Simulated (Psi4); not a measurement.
# HCN (SMILES C#N) at r2SCAN/cc-pVTZ, part 2 of 2

Psi4 1.11. Earlier steps stand in the parts before.

**3. The doublet cation: a single-point energy at U-r2SCAN/cc-pVTZ**

Input file calc.in:

```
memory 1.6 GB

molecule {
  1 2
  C     -0.005600    -0.024400    -0.005600
  N      0.252000     1.061000     0.255200
  H     -0.246400    -1.036600    -0.249500
  symmetry c1
}

set basis cc-pVTZ
set reference uks
set puream true
set e_convergence 1e-09
set d_convergence 1e-08
set scf_type pk
set dft_radial_points 99
set dft_spherical_points 590
set maxiter 100

result, w = energy("r2scan", return_wfn=True)
oeprop(w, "MULLIKEN_CHARGES", "MAYER_INDICES", "DIPOLE")
```

Started as:

```console
$ psi4 -i calc.in -o calc.out -n 1
```

calc.out:

```text
Psi4 1.11 release

   => Loading Basis Set <=

    Name: CC-PVTZ
    Role: ORBITAL
    Keyword: BASIS

         ---------------------------------------------------------
                                   SCF
                              UKS Reference
                        1 Threads,   1525 MiB Core
         ---------------------------------------------------------

  ==> Geometry <==

    Molecular point group: c1
    Full point group: Cs

    Geometry (in Angstrom), charge = 1, multiplicity = 2:

       Center              X                  Y                   Z               Mass
    ------------   -----------------  -----------------  -----------------  -----------------
         C            0.176604492375    -0.525147176431     0.000000000000    12.000000000000
         N           -0.188630852959     0.560703044603    -0.000000000000    14.003074004430
         H            0.518103706796    -1.537767034300     0.000000000000     1.007825032230

  Running in c1 symmetry.

  Rotational constants: A = 31953316.29086  B =      1.50005  C =      1.50005 [cm^-1]
  Rotational constants: A = 957936323208.84766  B =  44970.40221  C =  44970.40009 [MHz]
  Nuclear repulsion =   24.044168574042338

  Charge       = 1
  Multiplicity = 2
  Electrons    = 13
  Nalpha       = 7
  Nbeta        = 6

  ==> Algorithm <==

  SCF Algorithm Type is PK.
  DIIS enabled.
  MOM disabled.
  Fractional occupation disabled.
  Guess Type is SAD.
  Energy threshold   = 1.00e-09
  Density threshold  = 1.00e-08
  Integral threshold = 1.00e-12

  ==> Primary Basis <==

  Basis Set: CC-PVTZ
    Blend: CC-PVTZ
    Number of shells: 26
    Number of basis functions: 74
    Number of Cartesian functions: 85
    Spherical Harmonics?: true
    Max angular momentum: 3

  ==> DFT Potential <==

   => LibXC <=

    Version 7.1.2

   => Composite Functional: R2SCAN <=

    r2SCAN Meta-GGA XC Functional  (0.1021/acs.jpclett.0c02405)

    Deriv               =              1
    GGA                 =           TRUE
    Meta                =           TRUE

    Exchange Hybrid     =          FALSE
    MP2 Hybrid          =          FALSE

   => Exchange Functionals <=

    1.0000   XC_MGGA_X_R2SCAN

   => Correlation Functionals <=

    1.0000   XC_MGGA_C_R2SCAN

   => LibXC Density Thresholds  <==

    XC_MGGA_C_R2SCAN:  1.00E-15
    XC_MGGA_X_R2SCAN:  1.00E-11

   => Molecular Quadrature <=

    Radial Scheme          =       TREUTLER
    Pruning Scheme         =           NONE
    Nuclear Scheme         =       TREUTLER

    Blocking Scheme        =         OCTREE
    BS radius alpha        =              1
    Pruning alpha          =              1
    Radial Points          =             99
    Spherical Points       =            590
    Total Points           =         168210
    Total Blocks           =           1317
    Max Points             =            256
    Max Functions          =             74
    Weights Tolerance      =       1.00E-15

  ==> Integral Setup <==

  Using in-core PK algorithm.
   Calculation information:
      Number of atoms:                   3
      Number of AO shells:              26
      Number of primitives:             60
      Number of atomic orbitals:        85
      Number of basis functions:        74

      Integral cutoff                 1.00e-12
      Number of threads:                 1

  Performing in-core PK
  Using 7703400 doubles for integral storage.
  We computed 61776 shell quartets total.
  Whereas there are 61776 unique shell quartets.

  ==> DiskJK: Disk-Based J/K Matrices <==

    J tasked:                  Yes
    K tasked:                   No
    wK tasked:                  No
    Memory [MiB]:              281
    Schwarz Cutoff:          1E-12

  Cached 100.0% of DFT collocation blocks in 0.843 [GiB].

  Minimum eigenvalue in the overlap matrix is 1.0667027682E-03.
  Reciprocal condition number of the overlap matrix is 2.2278477594E-04.
    Using symmetric orthogonalization.

  ==> Pre-Iterations <==

  SCF Guess: Superposition of Atomic Densities via on-the-fly atomic UHF (no occupation information).

   -------------------------
    Irrep   Nso     Nmo
   -------------------------
     A         74      74
   -------------------------
    Total      74      74
   -------------------------

  ==> Iterations <==

                        Total Energy        Delta E     RMS |[F,P]|

   @UKS iter SAD:   -92.86007865405563   -9.28601e+01   0.00000e+00
   @UKS iter   1:   -92.87387103334154   -1.37924e-02   3.62886e-03 ADIIS/DIIS
   @UKS iter   2:   -92.85344427313150    2.04268e-02   4.28960e-03 ADIIS/DIIS
   @UKS iter   3:   -92.88872419112397   -3.52799e-02   2.10607e-03 ADIIS/DIIS
   @UKS iter   4:   -92.90005702570970   -1.13328e-02   2.00348e-04 ADIIS/DIIS
   @UKS iter   5:   -92.90015640594795   -9.93802e-05   2.29143e-05 DIIS
   @UKS iter   6:   -92.90015818219577   -1.77625e-06   3.79157e-06 DIIS
   @UKS iter   7:   -92.90015827031800   -8.81222e-08   1.44750e-06 DIIS
   @UKS iter   8:   -92.90015831209497   -4.17770e-08   1.32621e-06 DIIS
   @UKS iter   9:   -92.90015832851692   -1.64220e-08   1.22946e-06 DIIS
   @UKS iter  10:   -92.90015837551633   -4.69994e-08   1.47414e-06 DIIS
   @UKS iter  11:   -92.90015825367902    1.21837e-07   1.22776e-06 DIIS
   @UKS iter  12:   -92.90015808349432    1.70185e-07   3.63911e-07 DIIS
   @UKS iter  13:   -92.90015807527439    8.21993e-09   8.16477e-08 DIIS
   @UKS iter  14:   -92.90015807511892    1.55467e-10   2.80950e-08 DIIS
   @UKS iter  15:   -92.90015807512000   -1.08002e-12   5.29543e-09 DIIS
  Energy and wave function converged.

  ==> Post-Iterations <==

   Electrons on quadrature grid:
      Nalpha   =    7.0000000069 ; deviation = 6.866e-09
      Nbeta    =    6.0000000067 ; deviation = 6.743e-09
      Ntotal   =   13.0000000136 ; deviation = 1.361e-08

   @Spin Contamination Metric:   3.606256294E-03
   @S^2 Expected:                7.500000000E-01
   @S^2 Observed:                7.536062563E-01
   @S   Expected:                5.000000000E-01
   @S   Observed:                5.000000000E-01

    Orbital Energies [Eh]
    ---------------------

    Alpha Occupied:

       1A    -14.622482     2A    -10.528269     3A     -1.342456
       4A     -0.932657     5A     -0.787275     6A     -0.731228
       7A     -0.730609

    Alpha Virtual:

       8A     -0.419805     9A     -0.376750    10A     -0.219274
      11A     -0.091380    12A      0.032984    13A      0.046674
      14A      0.124280    15A      0.184562    16A      0.255837
      17A      0.271437    18A      0.274601    19A      0.287396
      20A      0.288844    21A      0.388881    22A      0.403930
      23A      0.447198    24A      0.667958    25A      0.838716
      26A      0.839694    27A      0.887080    28A      0.907635
      29A      1.191444    30A      1.240255    31A      1.399166
      32A      1.419156    33A      1.491406    34A      1.641629
      35A      1.666604    36A      1.893757    37A      2.253414
      38A      2.305609    39A      2.307283    40A      2.327272
      41A      2.328013    42A      2.388825    43A      2.410353
      44A      2.575893    45A      2.576979    46A      2.699230
      47A      2.731802    48A      2.820301    49A      2.917117
      50A      2.942158    51A      3.316289    52A      3.317027
      53A      3.384034    54A      3.635616    55A      3.635760
      56A      3.804720    57A      3.842184    58A      3.851689
      59A      4.143994    60A      4.144794    61A      4.291959
      62A      4.318685    63A      4.412663    64A      4.413948
      65A      4.457274    66A      4.852304    67A      5.048042
      68A      5.072544    69A      5.445926    70A      6.034144
      71A      6.058191    72A      6.170276    73A      7.993709
      74A     14.368709

    Beta Occupied:

       1A    -14.608115     2A    -10.519371     3A     -1.280348
       4A     -0.917915     5A     -0.719516     6A     -0.710694

    Beta Virtual:

       7A     -0.658159     8A     -0.370304     9A     -0.325887
      10A     -0.204023    11A     -0.077769    12A      0.057141
      13A      0.058820    14A      0.135655    15A      0.202800
      16A      0.280912    17A      0.294487    18A      0.294729
      19A      0.317373    20A      0.323737    21A      0.402893
      22A      0.405992    23A      0.471437    24A      0.686631
      25A      0.865678    26A      0.874247    27A      0.908104
      28A      0.908999    29A      1.197650    30A      1.263810
      31A      1.422766    32A      1.423771    33A      1.504920
      34A      1.677936    35A      1.679823    36A      1.896104
      37A      2.256839    38A      2.310668    39A      2.314756
      40A      2.337807    41A      2.345796    42A      2.402815
      43A      2.402889    44A      2.593212    45A      2.597603
      46A      2.735547    47A      2.745399    48A      2.817457
      49A      2.932679    50A      2.935203    51A      3.303812
      52A      3.304938    53A      3.388540    54A      3.665180
      55A      3.666893    56A      3.798033    57A      3.825207
      58A      3.829987    59A      4.195015    60A      4.199635
      61A      4.299507    62A      4.307410    63A      4.405689
      64A      4.416970    65A      4.442105    66A      4.840538
      67A      5.048056    68A      5.049591    69A      5.426217
      70A      6.023531    71A      6.032019    72A      6.167443
      73A      7.984868    74A     14.373791

    Final Occupation by Irrep:
              A
    DOCC [     6 ]
    SOCC [     1 ]
    NA   [     7 ]
    NB   [     6 ]

  @UKS Final Energy:   -92.90015807512000

   => Energetics <=

    Nuclear Repulsion Energy =             24.0441685740423381
    One-Electron Energy =                -167.4565709997258409
    Two-Electron Energy =                  62.7569049434236916
    DFT Exchange-Correlation Energy =     -12.2446605928601926
    Empirical Dispersion Energy =           0.0000000000000000
    VV10 Nonlocal Energy =                  0.0000000000000000
    Total Energy =                        -92.9001580751200038

  UHF NO Occupations:
  HONO-2 :    5  A 1.9992862
  HONO-1 :    6  A 1.9990936
  HONO-0 :    7  A 1.0000000
  LUNO+0 :    8  A 0.0009064
  LUNO+1 :    9  A 0.0007138
  LUNO+2 :   10  A 0.0001281
  LUNO+3 :   11  A 0.0000541

Computation Completed

Properties will be evaluated at   0.000000,   0.000000,   0.000000 [a0]

Properties computed using the SCF density matrix

 Multipole Moments:

 ------------------------------------------------------------------------------------
     Multipole            Electronic (a.u.)      Nuclear  (a.u.)        Total (a.u.)
 ------------------------------------------------------------------------------------

 L = 1.  Multiply by 2.5417464519 to convert [e a0] to [Debye]
 Dipole X            :         -0.0501474            0.4862543            0.4361069
 Dipole Y            :          0.1514067           -1.4432382           -1.2918315
 Dipole Z            :         -0.0000000            0.0000000           -0.0000000
 Magnitude           :                                                    1.3634581

 ------------------------------------------------------------------------------------

	total time  =         40 seconds =       0.67 minutes

Properties will be evaluated at   0.000000,   0.000000,   0.000000 [a0]
OEProp: No title given, name of density matrix used for the following properties is 'SCF alpha density'

 Multipole Moments:

 ------------------------------------------------------------------------------------
     Multipole            Electronic (a.u.)      Nuclear  (a.u.)        Total (a.u.)
 ------------------------------------------------------------------------------------

 L = 1.  Multiply by 2.5417464519 to convert [e a0] to [Debye]
 Dipole X            :         -0.0501474            0.4862543            0.4361069
 Dipole Y            :          0.1514067           -1.4432382           -1.2918315
 Dipole Z            :         -0.0000000            0.0000000           -0.0000000
 Magnitude           :                                                    1.3634581

 ------------------------------------------------------------------------------------
  Mulliken Charges: (a.u.)
   Center  Symbol    Alpha    Beta     Spin     Total
       1     C     2.98911  2.55482  0.43429  0.45608
       2     N     3.64160  3.06640  0.57521  0.29200
       3     H     0.36929  0.37879 -0.00950  0.25192

   Total alpha =  7.00000, Total beta =  6.00000, Total charge =  1.00000

  Mayer Bond Indices:

  Total Bond Index:
  Irrep: 1 Size: 3 x 3

                 1                   2                   3

    1     0.00000000000000     2.45363199194480     0.90335468053783
    2     2.45363199194480     0.00000000000000     0.03223205755335
    3     0.90335468053783     0.03223205755335     0.00000000000000

  Alpha Contribution:
  Irrep: 1 Size: 3 x 3

                 1                   2                   3

    1     0.00000000000000     1.46574314826794     0.44883663883370
    2     1.46574314826794     0.00000000000000     0.01949100403095
    3     0.44883663883370     0.01949100403095     0.00000000000000

  Beta Contribution:
  Irrep: 1 Size: 3 x 3

                 1                   2                   3

    1     0.00000000000000     0.98788884367686     0.45451804170413
    2     0.98788884367686     0.00000000000000     0.01274105352241
    3     0.45451804170413     0.01274105352241     0.00000000000000

  Atomic Valences:

 #  #
 Irrep: 1
      1:    3.356986672482634
      2:    2.485864049498157
      3:    0.935586738091184

    Psi4 run time: 0:00:40.03
```

Wall time 43 s (1 thread of Intel Xeon Platinum 8259CL at 2.50GHz (Skylake/Cascade Lake), shared host); peak memory 1.1 GiB.

**4. What came out**

What follows sums up all 2 parts.

Level: r2SCAN/cc-pVTZ.

| quantity | value |
| --- | --- |
| singlet HCN: total energy | -93.40174 Eh |
| singlet HCN: dipole moment | 2.99 D |
| singlet HCN: HOMO energy | -9.29 eV |
| singlet HCN: LUMO energy | -0.46 eV |
| singlet HCN: HOMO–LUMO gap | 8.84 eV |
| singlet HCN: largest force on an atom | 0.574 eV/Å |
| doublet cation: total energy | -92.90016 Eh |
| doublet cation: HOMO energy (highest over α and β) | -19.34 eV |
| doublet cation: LUMO energy (lowest over α and β) | -17.91 eV |
| doublet cation: ⟨S²⟩ | 0.754 |
| vertical ionisation energy (to the doublet cation) | 13.649 eV |

The vertical ionisation energy comes to 13.65 eV (315 kcal/mol). The largest force (singlet HCN) is 0.57 eV/Å: the shape isn't a stationary point for this species at this level. The negative HOMO energy of the first species, 9.29 eV, lies 4.36 eV below that difference. The measured vertical value is 13.61 eV (NIST CCCBDB): this level is 0.04 eV (0.3 %) too high. Mulliken charges (singlet HCN) run from -0.08 on N2 to +0.14 on H3. At r2SCAN/cc-pVTZ: Experiment gives 2.98 D for the dipole moment (NIST CCCBDB), so the computed value is within 0.01 D.
